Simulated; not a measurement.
The molecule Cl2, closed-shell singlet (the spin of the measured ground state).

The constants come from a fifth-degree fit in 1/R (seven points, main isotopes). Runs in def2 and cc sets follow the lowest solution found near the PBE0 minimum. The singlet is held restricted. HF and MP2 rows in def2 and cc sets belong to the determinant that coupled cluster picked by its CCSD energy.

Correlated levels freeze the cores. CBS: X⁻³ extrapolation of the correlation energy, Hartree–Fock from the larger set.

The values were computed with an electronic-structure code.

Problem. What bond length and harmonic frequency does MP2/CBS(aug-cc-pV(Q+d)Z, aug-cc-pV(5+d)Z) give?

Solution. r_e = 1.973 Å, ω_e = 590 cm⁻¹.

Problem. What bond length and harmonic frequency does CCSD(T)/def2-QZVPP give, and what D_e (from each atom's lowest state at the same level)?

Solution. r_e = 1.996 Å, ω_e = 558 cm⁻¹, D_e = 2.46 eV.

Problem. What bond length and harmonic frequency does CCSD(T)/CBS(aug-cc-pV(Q+d)Z, aug-cc-pV(5+d)Z) give, and what D_e (from each atom's lowest state at the same level)?

Solution. r_e = 1.989 Å, ω_e = 565 cm⁻¹, D_e = 2.59 eV.

Measured for the ground state: r_e 1.9879 Å [Huber and Herzberg (1979), NIST Chemistry WebBook]. ω_e 559.75 cm-1, ω_e x_e 2.6943 cm-1, B_e 0.24415 cm-1, α_e 0.001516 cm-1 [Irikura, J. Phys. Chem. Ref. Data 36, 389 (2007)]. D_0 2.479 eV [from 0 K enthalpies of formation in NIST CCCBDB].
